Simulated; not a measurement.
# SiP₂ (singlet): the correlation ladder, cc-pVDZ, part 2 of 2

Gaussian basis; cc-pVDZ, core rule «outside noble gas», up to 15 orbitals frozen.

## (7) CCSDT(Q) on RHF

File in.yaml:

```yaml
crystal:
  periodic: [false, false, false]
  atoms:
    - {symbol: P, position_ang: [0.000000, 0.000000, 2.037300]}
    - {symbol: Si, position_ang: [0.000000, 0.000000, 0.000000]}
    - {symbol: P, position_ang: [0.000000, 0.000000, -2.037300]}
basis:
  gaussian: {orbitals: cc-pVDZ}
magnetization: {spin_polarized: false}
correlation: {method: ccsdt_q, electrons: outside_noble_gas}
```

Run with:

```sh
dft run in.yaml --threads 1 --pin off --events-out ev --progress --plain --max-ram 2393MiB
```

What it wrote:

```text
Functional definition: HF
  name "HF"
  cite "Fock, Z. Phys. 61, 126 (1930) doi:10.1007/BF01340294"
  parent pbe
  exchange = exact_x
  correlation = 0
1001 factors; integrals over basis functions are off by at most 1.7e-7 eV
mean field evaluation 1: about -26401.5138 eV, gradient 9.0e0 eV
mean field evaluation 2: about -26401.7914 eV, gradient 9.9e0 eV
mean field evaluation 4: about -26402.5949 eV, gradient 2.2e0 eV
mean field evaluation 8: about -26402.6655 eV, gradient 2.1e-1 eV
mean field evaluation 16: about -26402.6663 eV, gradient 2.1e-6 eV
mean field evaluation 32: about -26402.6663 eV, gradient 2.0e-6 eV
mean field evaluation 64: about -26397.0844 eV, gradient 1.7e1 eV
mean field evaluation 96: about -26398.3585 eV, gradient 1.0e-2 eV
mean field -26402.66630960 eV, -970.2800905079 hartree, gradient 2.1e-6 eV, S^2 0.000000; 2 other end points of the search recorded, 0 dependent functions left out; unrestricted orbitals would lower it
mean field evaluation 128: about -26402.6663 eV, gradient 2.3e-2 eV
mean field evaluation 160: about -26402.6898 eV, gradient 3.2e-1 eV
mean field evaluation 192: about -26403.9845 eV, gradient 6.1e-1 eV
mean field evaluation 224: about -26403.9814 eV, gradient 5.0e-1 eV
mean field evaluation 256: about -26398.3374 eV, gradient 1.2e1 eV
mean field evaluation 288: about -26402.3981 eV, gradient 3.1e0 eV
mean field evaluation 320: about -26401.7883 eV, gradient 7.0e0 eV
unrestricted determinant -26404.00378539 eV, -970.3292418366 hartree, S^2 1.2807
15 core orbitals not correlated: weight in the atoms' cores, before any rotation towards them, 1.000 or more for the frozen orbitals, at most 0.000 for the correlated occupied ones
reference -26402.66630960 eV, -970.2800905079 hartree; 7, 7 occupied and 32, 32 virtual orbitals, 1001 factors
second order -8.29098580 eV of doubles, -0.00000000 eV of singles
cycle   1  -8.58856039 eV  change   -3.0e-1 eV  update   1.8e-1
cycle   2  -9.27662794 eV  change   -6.9e-1 eV  update   1.2e-1
cycle   3  -9.99184536 eV  change   -7.2e-1 eV  update   5.8e-2
cycle   4  -9.91078530 eV  change    8.1e-2 eV  update   2.4e-2
cycle   5  -9.89807392 eV  change    1.3e-2 eV  update   1.8e-2
cycle   6  -9.92432430 eV  change   -2.6e-2 eV  update   1.2e-2
cycle   7  -9.93629587 eV  change   -1.2e-2 eV  update   1.0e-2
cycle   8  -9.93310238 eV  change    3.2e-3 eV  update   9.5e-3
cycle   9  -9.94285458 eV  change   -9.8e-3 eV  update   8.7e-3
cycle  10  -9.96825425 eV  change   -2.5e-2 eV  update   7.8e-3
cycle  11  -9.96313881 eV  change    5.1e-3 eV  update   6.4e-3
cycle  12  -9.98667866 eV  change   -2.4e-2 eV  update   4.6e-3
cycle  13  -9.99136455 eV  change   -4.7e-3 eV  update   2.4e-3
cycle  14  -9.99224541 eV  change   -8.8e-4 eV  update   1.4e-3
cycle  15  -9.99361292 eV  change   -1.4e-3 eV  update   7.7e-4
cycle  16  -9.99389823 eV  change   -2.9e-4 eV  update   5.3e-4
cycle  17  -9.99374976 eV  change    1.5e-4 eV  update   3.3e-4
cycle  18  -9.99413528 eV  change   -3.9e-4 eV  update   1.7e-4
cycle  19  -9.99424253 eV  change   -1.1e-4 eV  update   9.4e-5
cycle  20  -9.99434336 eV  change   -1.0e-4 eV  update   5.4e-5
cycle  21  -9.99439480 eV  change   -5.1e-5 eV  update   1.7e-5
cycle  22  -9.99439872 eV  change   -3.9e-6 eV  update   7.7e-6
cycle  23  -9.99440149 eV  change   -2.8e-6 eV  update   5.0e-6
cycle  24  -9.99440763 eV  change   -6.1e-6 eV  update   2.8e-6
cycle  25  -9.99440768 eV  change   -4.9e-8 eV  update   1.6e-6
cycle  26  -9.99440867 eV  change   -9.9e-7 eV  update   1.2e-6
cycle  27  -9.99441117 eV  change   -2.5e-6 eV  update   1.0e-6
cycle  28  -9.99441169 eV  change   -5.1e-7 eV  update   7.3e-7
cycle  29  -9.99441232 eV  change   -6.4e-7 eV  update   5.2e-7
cycle  30  -9.99441350 eV  change   -1.2e-6 eV  update   3.4e-7
cycle  31  -9.99441373 eV  change   -2.4e-7 eV  update   2.2e-7
perturbative correction -0.18814149 eV, -0.0069140722 hartree
Total energy: -26412.84886483 eV, -970.6542925104 hartree
```

It took 20 s on 1 thread of Arm Neoverse V1, shared host; peak memory 0.25 GiB.

From the report: correlation -10.1826 eV; T1 0.046; largest double amplitude 0.47.

## (8) CCSDT(Q) on UHF

in.yaml, as its differences from that of step 7:

```diff
@@ -8,3 +8,3 @@
   gaussian: {orbitals: cc-pVDZ}
-magnetization: {spin_polarized: false}
+magnetization: {spin_polarized: true, initial_magnetization: 0}
 correlation: {method: ccsdt_q, electrons: outside_noble_gas}
```

The command is unchanged.

What it wrote:

```text
Functional definition: HF
  name "HF"
  cite "Fock, Z. Phys. 61, 126 (1930) doi:10.1007/BF01340294"
  parent pbe
  exchange = exact_x
  correlation = 0
1001 factors; integrals over basis functions are off by at most 1.7e-7 eV
mean field evaluation 1: about -26401.5138 eV, gradient 6.4e0 eV
mean field evaluation 2: about -26401.7914 eV, gradient 7.0e0 eV
mean field evaluation 4: about -26402.5950 eV, gradient 1.6e0 eV
mean field evaluation 8: about -26402.6655 eV, gradient 1.5e-1 eV
mean field evaluation 16: about -26402.6663 eV, gradient 1.5e-6 eV
mean field evaluation 32: about -26403.8962 eV, gradient 6.7e-1 eV
mean field evaluation 64: about -26402.6761 eV, gradient 5.3e-1 eV
mean field evaluation 96: about -26403.9814 eV, gradient 5.0e-1 eV
mean field evaluation 128: about -26402.6663 eV, gradient 1.4e-5 eV
mean field evaluation 160: about -26402.6661 eV, gradient 1.3e-1 eV
mean field evaluation 192: about -26403.9453 eV, gradient 3.7e-1 eV
mean field evaluation 224: about -26403.9240 eV, gradient 1.6e0 eV
mean field evaluation 256: about -26400.9195 eV, gradient 6.4e0 eV
mean field evaluation 288: about -26403.9877 eV, gradient 4.0e-3 eV
mean field evaluation 320: about -26402.5380 eV, gradient 1.4e0 eV
mean field evaluation 352: about -26401.8361 eV, gradient 3.7e-1 eV
mean field evaluation 384: about -26404.0025 eV, gradient 1.6e-1 eV
mean field evaluation 416: about -26404.0038 eV, gradient 5.7e-4 eV
mean field evaluation 448: about -26404.0038 eV, gradient 1.9e-3 eV
mean field evaluation 480: about -26401.8353 eV, gradient 6.6e-1 eV
mean field evaluation 512: about -26401.1259 eV, gradient 1.3e-2 eV
mean field evaluation 544: about -26403.6191 eV, gradient 2.0e0 eV
mean field evaluation 576: about -26401.4371 eV, gradient 2.1e-2 eV
mean field evaluation 608: about -26401.3558 eV, gradient 3.6e-1 eV
mean field evaluation 640: about -26401.2797 eV, gradient 1.8e-1 eV
mean field evaluation 672: about -26400.4227 eV, gradient 2.2e-1 eV
mean field evaluation 704: about -26398.4628 eV, gradient 8.8e0 eV
mean field evaluation 736: about -26401.8449 eV, gradient 4.9e-2 eV
mean field evaluation 768: about -26401.4357 eV, gradient 5.4e-2 eV
mean field evaluation 800: about -26401.1253 eV, gradient 8.3e-2 eV
mean field evaluation 832: about -26400.4339 eV, gradient 8.6e-2 eV
mean field evaluation 864: about -26399.6984 eV, gradient 1.0e-3 eV
mean field evaluation 896: about -26403.9864 eV, gradient 1.8e-1 eV
mean field evaluation 928: about -26401.8451 eV, gradient 2.6e-3 eV
mean field evaluation 960: about -26401.8451 eV, gradient 6.7e-3 eV
mean field evaluation 992: about -26401.1259 eV, gradient 1.8e-2 eV
mean field evaluation 1024: about -26401.4358 eV, gradient 3.6e-2 eV
mean field evaluation 1056: about -26402.6284 eV, gradient 9.2e-1 eV
mean field evaluation 1088: about -26403.3518 eV, gradient 3.3e0 eV
mean field evaluation 1120: about -26401.4339 eV, gradient 1.4e-1 eV
mean field evaluation 1152: about -26401.1247 eV, gradient 1.9e-1 eV
mean field evaluation 1184: about -26399.3309 eV, gradient 7.6e0 eV
mean field evaluation 1216: about -26403.5739 eV, gradient 2.4e0 eV
mean field evaluation 1248: about -26403.4060 eV, gradient 1.1e0 eV
mean field evaluation 1280: about -26402.6663 eV, gradient 7.0e-3 eV
mean field evaluation 1312: about -26395.6379 eV, gradient 1.2e1 eV
mean field evaluation 1344: about -26401.1259 eV, gradient 7.9e-3 eV
mean field evaluation 1376: about -26403.5693 eV, gradient 9.6e-2 eV
mean field evaluation 1408: about -26401.8451 eV, gradient 2.0e-2 eV
mean field evaluation 1440: about -26400.4342 eV, gradient 3.2e-4 eV
mean field evaluation 1472: about -26401.4358 eV, gradient 4.1e-2 eV
mean field evaluation 1504: about -26401.1236 eV, gradient 1.9e-1 eV
mean field evaluation 1536: about -26399.5512 eV, gradient 3.1e0 eV
mean field evaluation 1568: about -26399.6835 eV, gradient 1.1e0 eV
mean field evaluation 1600: about -26399.3200 eV, gradient 4.0e-1 eV
mean field evaluation 1632: about -26401.0597 eV, gradient 1.4e0 eV
mean field -26404.00378539 eV, -970.3292418367 hartree, gradient 2.0e-6 eV, S^2 1.280719; 26 other end points of the search recorded, 0 dependent functions left out
determinant -26404.00378539 eV, -970.3292418367 hartree, with singles and doubles -26412.45179833 eV, -970.6397005857 hartree
determinant -26403.98774666 eV, -970.3286524240 hartree, with singles and doubles -26412.48192841 eV, -970.6408078457 hartree
determinant -26403.57035853 eV, -970.3133136931 hartree, with singles and doubles -26411.87670935 eV, -970.6185664555 hartree
determinant -26402.66630960 eV, -970.2800905079 hartree, with singles and doubles -26411.87448359 eV, -970.6184846602 hartree
determinant -26401.84510676 eV, -970.2499118601 hartree, with singles and doubles -26410.83985148 eV, -970.5804626315 hartree
determinant -26401.43741856 eV, -970.2349295952 hartree, with singles and doubles -26410.12535681 eV, -970.5542054367 hartree
determinant -26401.43592168 eV, -970.2348745857 hartree, with singles and doubles -26410.13500014 eV, -970.5545598227 hartree
determinant -26401.12592213 eV, -970.2234823123 hartree, with singles and doubles -26410.48489584 eV, -970.5674182525 hartree
determinant -26404.00378539 eV, -970.3292418367 hartree, with singles and doubles -26412.47734153 eV, -970.6406392810 hartree
determinant -26403.98774666 eV, -970.3286524240 hartree, with singles and doubles -26412.49129705 eV, -970.6411521369 hartree
15 core orbitals not correlated: weight in the atoms' cores, before any rotation towards them, 1.000 or more for the frozen orbitals, at most 0.000 for the correlated occupied ones
reference -26403.98774666 eV, -970.3286524240 hartree; 7, 7 occupied and 32, 32 virtual orbitals, 1001 factors
second order -7.08772770 eV of doubles, -0.00000000 eV of singles
cycle   1  -7.71810760 eV  change   -6.3e-1 eV  update   1.6e-1
cycle   2  -8.37708658 eV  change   -6.6e-1 eV  update   9.1e-2
cycle   3  -9.11584284 eV  change   -7.4e-1 eV  update   6.8e-2
cycle   4  -9.08057547 eV  change    3.5e-2 eV  update   3.3e-2
cycle   5  -9.11346332 eV  change   -3.3e-2 eV  update   2.2e-2
cycle   6  -9.15754303 eV  change   -4.4e-2 eV  update   1.5e-2
cycle   7  -9.16256288 eV  change   -5.0e-3 eV  update   1.3e-2
cycle   8  -9.17245326 eV  change   -9.9e-3 eV  update   1.2e-2
cycle   9  -9.20909542 eV  change   -3.7e-2 eV  update   1.1e-2
cycle  10  -9.23115901 eV  change   -2.2e-2 eV  update   9.2e-3
cycle  11  -9.26350339 eV  change   -3.2e-2 eV  update   7.0e-3
cycle  12  -9.28382853 eV  change   -2.0e-2 eV  update   4.1e-3
cycle  13  -9.28581878 eV  change   -2.0e-3 eV  update   2.1e-3
cycle  14  -9.28976239 eV  change   -3.9e-3 eV  update   1.2e-3
cycle  15  -9.29118270 eV  change   -1.4e-3 eV  update   6.9e-4
cycle  16  -9.29027903 eV  change    9.0e-4 eV  update   4.2e-4
cycle  17  -9.29076881 eV  change   -4.9e-4 eV  update   2.7e-4
cycle  18  -9.29069476 eV  change    7.4e-5 eV  update   1.7e-4
cycle  19  -9.29077585 eV  change   -8.1e-5 eV  update   1.1e-4
cycle  20  -9.29095824 eV  change   -1.8e-4 eV  update   6.1e-5
cycle  21  -9.29108118 eV  change   -1.2e-4 eV  update   3.4e-5
cycle  22  -9.29114668 eV  change   -6.5e-5 eV  update   2.1e-5
cycle  23  -9.29116583 eV  change   -1.9e-5 eV  update   1.2e-5
cycle  24  -9.29114386 eV  change    2.2e-5 eV  update   7.6e-6
cycle  25  -9.29112103 eV  change    2.3e-5 eV  update   4.4e-6
cycle  26  -9.29112081 eV  change    2.2e-7 eV  update   2.4e-6
cycle  27  -9.29111436 eV  change    6.5e-6 eV  update   1.4e-6
cycle  28  -9.29111346 eV  change    9.0e-7 eV  update   7.3e-7
perturbative correction -0.15683616 eV, -0.0057636226 hartree
WARN: the results are in doubt because among natural orbitals full CI differs from the method by +0.727 eV
Total energy: -26413.43569628 eV, -970.6758581685 hartree
In doubt: among natural orbitals full CI differs from the method by +0.727 eV
```

It took 87 s on 1 thread of Arm Neoverse V1, shared host; peak memory 0.47 GiB.

From the report: ⟨S²⟩ of the determinant 1.444 (pure singlet: 0.00); correlation -9.4479 eV; T1 0.065; largest double amplitude 0.50. The determinant is far from a pure spin state, so its energy mixes those of several spin states (harmless only where they are near-degenerate, as at dissociation). The program marks this result as in doubt; its last lines say why.

## (9) CASSCF and MRCISD+Q, 10 electrons in 10 orbitals

in.yaml, as its differences from that of step 8:

```diff
@@ -8,3 +8,2 @@
   gaussian: {orbitals: cc-pVDZ}
-magnetization: {spin_polarized: true, initial_magnetization: 0}
-correlation: {method: ccsdt_q, electrons: outside_noble_gas}
+correlation: {method: fic_mrcisd_q, electrons: outside_noble_gas, active_space: {window: {electrons: 10, orbitals: 10}, shells: [{species: P, l: p, shell: 3}, {species: Si, l: s, shell: 3}, {species: Si, l: p, shell: 3}]}}
```

The command is unchanged.

What it wrote:

```text
Functional definition: HF
  name "HF"
  cite "Fock, Z. Phys. 61, 126 (1930) doi:10.1007/BF01340294"
  parent pbe
  exchange = exact_x
  correlation = 0
1001 factors; integrals over basis functions are off by at most 1.7e-7 eV
mean field evaluation 1: about -26401.5138 eV, gradient 9.0e0 eV
mean field evaluation 2: about -26401.7914 eV, gradient 9.9e0 eV
mean field evaluation 4: about -26402.5949 eV, gradient 2.2e0 eV
mean field evaluation 8: about -26402.6655 eV, gradient 2.1e-1 eV
mean field evaluation 16: about -26402.6663 eV, gradient 2.1e-6 eV
mean field evaluation 32: about -26402.6663 eV, gradient 2.1e-6 eV
mean field -26402.66630960 eV, -970.2800905079 hartree, gradient 2.1e-6 eV, S^2 0.000000; 2 other end points of the search recorded, 0 dependent functions left out; unrestricted orbitals would lower it
reference -26402.66630960 eV, -970.2800905079 hartree; 22, 22 occupied and 32, 32 virtual orbitals, 1001 factors
state -26406.16020514 eV, -970.4084888006 hartree
contracted CI cycle   1: correlation 0.00000000 eV, 0.0000000000 hartree, residual 1.72e1 eV
contracted CI cycle   2: correlation -5.65748979 eV, -0.2079089149 hartree, residual 3.38e0 eV
contracted CI cycle   3: correlation -5.88255629 eV, -0.2161799563 hartree, residual 7.44e-1 eV
contracted CI cycle   4: correlation -5.89347243 eV, -0.2165811172 hartree, residual 2.00e-1 eV
contracted CI cycle   5: correlation -5.89421622 eV, -0.2166084508 hartree, residual 5.62e-2 eV
contracted CI cycle   6: correlation -5.89426962 eV, -0.2166104134 hartree, residual 1.48e-2 eV
contracted CI cycle   7: correlation -5.89427323 eV, -0.2166105457 hartree, residual 3.53e-3 eV
contracted CI cycle   8: correlation -5.89427344 eV, -0.2166105536 hartree, residual 8.88e-4 eV
contracted CI cycle   1: correlation 0.00000000 eV, 0.0000000000 hartree, residual 1.72e1 eV
contracted CI cycle   2: correlation -5.65748979 eV, -0.2079089149 hartree, residual 3.38e0 eV
contracted CI cycle   3: correlation -5.88255629 eV, -0.2161799563 hartree, residual 7.44e-1 eV
contracted CI cycle   4: correlation -5.89347243 eV, -0.2165811172 hartree, residual 2.00e-1 eV
contracted CI cycle   5: correlation -5.89421622 eV, -0.2166084508 hartree, residual 5.62e-2 eV
contracted CI cycle   6: correlation -5.89426962 eV, -0.2166104134 hartree, residual 1.48e-2 eV
contracted CI cycle   7: correlation -5.89427323 eV, -0.2166105457 hartree, residual 3.53e-3 eV
contracted CI cycle   8: correlation -5.89427344 eV, -0.2166105536 hartree, residual 8.88e-4 eV
state -26406.16020514 eV, -970.4084888006 hartree; corrected -26412.80049860 eV, -970.6525150845 hartree
Total energy: -26412.80049860 eV, -970.6525150845 hartree
Checks for a lower state left out: starts, orbital_swaps
```

Run time: 26 s. Hardware: 1 thread of Arm Neoverse V1, shared host; peak memory 0.57 GiB.

From the report: 7,992 determinants; active occupations 1.97, 1.95, 1.86, 1.86, 1.07, 1.07, 0.07, 0.07, 0.06, 0.01.

## (10) CASSCF and NEVPT2, 10 electrons in 10 orbitals

File in.yaml:

```yaml
crystal:
  periodic: [false, false, false]
  atoms:
    - {symbol: P, position_ang: [0.000000, 0.000000, 2.037300]}
    - {symbol: Si, position_ang: [0.000000, 0.000000, 0.000000]}
    - {symbol: P, position_ang: [0.000000, 0.000000, -2.037300]}
basis:
  gaussian: {orbitals: cc-pVDZ}
correlation: {method: sc_nevpt2, electrons: outside_noble_gas, active_space: {window: {electrons: 10, orbitals: 10}, shells: [{species: P, l: p, shell: 3}, {species: Si, l: s, shell: 3}, {species: Si, l: p, shell: 3}]}}
```

Same command.

What it wrote:

```text
Functional definition: HF
  name "HF"
  cite "Fock, Z. Phys. 61, 126 (1930) doi:10.1007/BF01340294"
  parent pbe
  exchange = exact_x
  correlation = 0
1001 factors; integrals over basis functions are off by at most 1.7e-7 eV
mean field evaluation 1: about -26401.5138 eV, gradient 9.0e0 eV
mean field evaluation 2: about -26401.7914 eV, gradient 9.9e0 eV
mean field evaluation 4: about -26402.5949 eV, gradient 2.2e0 eV
mean field evaluation 8: about -26402.6655 eV, gradient 2.1e-1 eV
mean field evaluation 16: about -26402.6663 eV, gradient 2.1e-6 eV
mean field evaluation 32: about -26402.6663 eV, gradient 2.1e-6 eV
mean field -26402.66630960 eV, -970.2800905079 hartree, gradient 2.1e-6 eV, S^2 0.000000; 2 other end points of the search recorded, 0 dependent functions left out; unrestricted orbitals would lower it
reference -26402.66630960 eV, -970.2800905079 hartree; 22, 22 occupied and 32, 32 virtual orbitals, 1001 factors
state -26406.16020514 eV, -970.4084888006 hartree
state -26406.16020514 eV, -970.4084888006 hartree; corrected -26411.56881456 eV, -970.6072515309 hartree
Total energy: -26411.56881456 eV, -970.6072515309 hartree
Checks for a lower state left out: starts, orbital_swaps
```

It took 19 s on 1 thread of Arm Neoverse V1, shared host.

From the report: 7,992 determinants; active occupations 1.97, 1.95, 1.86, 1.86, 1.07, 1.07, 0.07, 0.07, 0.06, 0.01.

## (11) How many determinants matter

Natural occupations of the CASSCF valence state about the gap (report; correlated orbitals 2 to 10): 1.953, 1.864, 1.864, 1.068, 1.068, 0.070, 0.070, 0.060, 0.014. The count of effectively unpaired electrons, Σ n²(2 − n)², is 2.17; a single determinant of this spin has 0.

## (12) Misses and costs

No level here is safe as a reference; RCCSDT(Q) serves as a yardstick only. Rows without a time come out of other runs: HF, MP2 and CCSD of CCSD(T), CCSDT of CCSDT(Q), CASSCF and MRCISD of the multireference runs. The times of RCCSD(T), UCCSD(T) include forces.

Differences are taken before rounding.

| method | energy from the lowest RHF (meV) | from RCCSDT(Q) (meV) | time |
| --- | --- | --- | --- |
| RHF | 0.0 | +10182.6 |  |
| UHF | -1337.5 | +8845.1 | 6 s |
| RMP2 | -8291.0 | +1891.7 |  |
| UMP2 | -8409.2 | +1773.5 |  |
| CISD | -7862.5 | +2320.1 | 2.4 s |
| RCCSD | -9210.8 | +971.8 |  |
| UCCSD | -9825.0 | +357.6 |  |
| RCCSD(T) | -9900.8 | +281.9 | 8 s |
| UCCSD(T) | -10414.4 | -231.8 | 32 s |
| BCCD(T) | -9902.6 | +280.0 | 7 s |
| RCCSDT | -9994.5 | +188.1 |  |
| UCCSDT | -10612.6 | -430.0 |  |
| RCCSDT(Q) | -10182.6 | 0 | 20 s |
| UCCSDT(Q) | -10769.4 | -586.8 | 87 s |
| CASSCF valence | -3494.0 | +6688.7 |  |
| NEVPT2 valence | -8902.6 | +1280.1 | 19 s |
| MRCISD valence | -9388.2 | +794.4 |  |
| MRCISD+Q valence | -10134.2 | +48.4 | 26 s |

Among the levels timed on like hardware and quicker than the yardstick, those that no quicker one beats, quickest first: CISD (2.4 s, +2320.1 meV); BCCD(T) (7 s, +280.0 meV).

The program flags UCCSD(T), BCCD(T), UCCSDT(Q) as in doubt (see the logs), so those rows may rest on another solution; read them beside their warnings.

With the free atoms at the same levels and basis (separate runs), the atomisation energy is 4.229 eV at RCCSDT(Q), 3.978 eV at RCCSD(T), 4.492 eV at UCCSD(T), 0.324 eV at RHF.

## (13) Results

The summary covers parts 1 to 2.

| quantity | value |
| --- | --- |
| RCCSDT(Q) from the RHF energy | -10.1826 eV |
| RMP2 from RCCSDT(Q) | +1891.7 meV |
| UMP2 from RCCSDT(Q) | +1773.5 meV |
| RCCSD from RCCSDT(Q) | +971.8 meV |
| RCCSD(T) from RCCSDT(Q) | +281.9 meV |
| UCCSD(T) from RCCSDT(Q) | -231.8 meV |
| UCCSDT(Q) from RCCSDT(Q) | -586.8 meV |
| NEVPT2 valence from RCCSDT(Q) | +1280.1 meV |
| MRCISD+Q valence from RCCSDT(Q) | +48.4 meV |
| T1 diagnostic | 0.041 |
| effectively unpaired electrons | 2.17 |

**Reading.** RCCSD(T) misses by +281.9 meV, 2.8 % of the correlation energy. CCSD(T) misses by +281.9 meV on the restricted determinant and by -231.8 meV on the unrestricted one; the two need not hold the same state or core. The occupations show strong static correlation (2.2 unpaired electrons where one determinant has 0). Coupled cluster took another determinant than the lowest Hartree-Fock one. Warnings: restricted reference is unstable; spin contamination; coupled cluster took another determinant than the lowest; large T1 diagnostic.

The restricted and unrestricted ladders end 0.59 eV apart at CCSDT(Q), so they describe two states, and rows of one don't measure the error of the other.
